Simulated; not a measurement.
**CoF3 (quintet): a few dozen steps of dynamics**

Aim: follow CoF3 (quintet) for 30 steps with a Langevin thermostat (1000 K) and see how far bonds stretch and how energy moves between motion and potential.

Computed with an electronic-structure code, Gaussian basis. Level: r2SCAN/def2-SVP with D3(BJ) with three-body dispersion.

**1. The relaxed structure**

An earlier PBE0-D4 in a triple-zeta def2 set relaxation fixed the geometry.

4 atoms, charge 0, spin multiplicity 5.

Atoms are counted from 1 here; the program's logs count them from 0.

Bond lengths: Co1–F2 1.719 Å, Co1–F3 1.719 Å, Co1–F4 1.719 Å. Angles: F2–Co1–F3 120.0°, F2–Co1–F4 120.0°, F3–Co1–F4 120.0°.

As a file:

```xyz
4
CoF3
Co    0.0002   -0.0002    0.0002
F     1.7187   -0.0270    0.0129
F    -0.8354    1.5017   -0.0172
F    -0.8834   -1.4745    0.0040
```

**2. Dynamics**

Input file in.yaml:

```yaml
crystal:
  periodic: [false, false, false]
  atoms:
    - {symbol: Co, position_ang: [0.000170, -0.000244, 0.000236]}
    - {symbol: F, position_ang: [1.718694, -0.026954, 0.012912]}
    - {symbol: F, position_ang: [-0.835422, 1.501697, -0.017193]}
    - {symbol: F, position_ang: [-0.883442, -1.474500, 0.004046]}
basis:
  gaussian: {orbitals: def2-SVP}
magnetization: {spin_polarized: true, initial_magnetization: 4}
hamiltonian: {xc: {name: r2SCAN}, dispersion: d3bjatm}
md: {timestep: 2 fs, n_steps: 30, ensemble: nvt_langevin, temperature: 1000, initial_velocities: maxwell_boltzmann, friction: 0.01, seed: 457}
scf: {omitted_lower_state_checks: [starts]}
```

Launch:

```
$ dft run in.yaml --threads 2 --pin off --events-out ev --progress --plain --max-ram 4352MiB
```

The log of the run, cut to the lines that bear on the results:

```text
Functional definition: r2SCAN
  name "r2SCAN"
  cite "Furness, Kaplan, Ning, Perdew & Sun, J. Phys. Chem. Lett. 11, 8208 (2020) doi:10.1021/acs.jpclett.0c02405"
  cite "Furness, Kaplan, Ning, Perdew & Sun, J. Phys. Chem. Lett. 11, 9248 (2020) doi:10.1021/acs.jpclett.0c03077"
  parent r2scan
[...]
830 factors; their error is unknown
[...]
mean field -45764.17592434 eV, -1681.8024451468 hartree, gradient 1.6e-5 eV, S^2 6.008649; 0 other end points of the search recorded, 0 dependent functions left out
[...]
reference -45764.17598271 eV, -1681.8024472918 hartree; 29, 25 occupied and 44, 48 virtual orbitals, 830 factors
md step     0: t =     0.00 fs  T =   750.0 K  F+E_penalty+E_count = -45764.18565220 eV  E_kin = 0.387780 eV  (42 SCF iters)
[...]
md step     7: t =    14.00 fs  T =   537.9 K  F+E_penalty+E_count = -45764.06855258 eV  E_kin = 0.278100 eV  (48 SCF iters, 3 dispersion substeps)
[...]
md step    14: t =    28.00 fs  T =   698.2 K  F+E_penalty+E_count = -45764.02195461 eV  E_kin = 0.361014 eV  (62 SCF iters, 3 dispersion substeps)
[...]
md step    21: t =    42.00 fs  T =   501.5 K  F+E_penalty+E_count = -45763.98398962 eV  E_kin = 0.259296 eV  (62 SCF iters, 3 dispersion substeps)
[...]
md step    28: t =    56.00 fs  T =   315.9 K  F+E_penalty+E_count = -45763.98061651 eV  E_kin = 0.163307 eV  (59 SCF iters, 3 dispersion substeps)
[...]
md step    29: t =    58.00 fs  T =   291.4 K  F+E_penalty+E_count = -45763.99432986 eV  E_kin = 0.150681 eV  (63 SCF iters, 3 dispersion substeps)
[...]
md step    30: t =    60.00 fs  T =   286.5 K  F+E_penalty+E_count = -45764.01239358 eV  E_kin = 0.148139 eV  (36 SCF iters, 3 dispersion substeps)
Total energy: -45764.01245178 eV, -1681.7964376410 hartree
Atom 0 at     0.024463    -0.128315     0.074750 Å, force     0.607090     1.067653    -0.264602 eV/Å
Atom 1 at     1.727916     0.031334    -0.161225 Å, force     0.044946    -0.457731     0.081754 eV/Å
Atom 2 at    -0.616765     1.466971    -0.105614 Å, force    -0.208021     0.296218     0.003594 eV/Å
Atom 3 at    -1.229166    -1.234081     0.333008 Å, force    -0.444015    -0.906140     0.179254 eV/Å
Dipole moment:     0.052919    -0.227397     0.057983 e Å
Checks for a lower state left out: starts
```

It took 1.9 min on 2 threads of Intel Xeon 6975P-C, shared host.

**3. Frames and traces**

One row in 2; energies are counted from the first frame:

```tsv
time (fs)	T (K)	potential (meV)	Co1–F4 (Å)
0.0	750	0.0	1.719
4.0	806	43.4	1.676
8.0	625	122.5	1.648
12.0	507	139.6	1.647
16.0	712	92.8	1.674
20.0	747	75.8	1.711
24.0	664	108.6	1.751
28.0	698	163.7	1.777
32.0	662	202.7	1.785
36.0	422	209.4	1.780
40.0	508	200.7	1.760
44.0	493	203.8	1.731
48.0	265	217.6	1.703
52.0	197	225.7	1.688
56.0	316	205.0	1.684
60.0	287	173.3	1.691
```

Positions (Å) and forces (eV/Å) at 60.0 fs:

```xyz
4

Co    0.024   -0.128    0.075    0.607    1.068   -0.265
F     1.728    0.031   -0.161    0.045   -0.458    0.082
F    -0.617    1.467   -0.106   -0.208    0.296    0.004
F    -1.229   -1.234    0.333   -0.444   -0.906    0.179
```

**4. Results**

| quantity | value |
| --- | --- |
| length | 30 steps of 2.0 fs |
| temperature, first and last frame | 750, 287 K |
| temperature, second half | mean 397 K, from 196 to 675 K |
| swing of the potential | 226 meV |
| range of Co1–F4 | 1.644 to 1.785 Å |

What this shows: From 750 K at the start the temperature swings between 196 and 814 K: with 4 atoms it has no steady value yet; starting near a minimum, about half of the kinetic energy flows into the potential. The first value differs from the one set because the log counts other degrees of freedom than the draw of velocities did. Co1–F4 swings most, by 0.14 Å; no bond breaks. A run of 60 fs gives no averages.
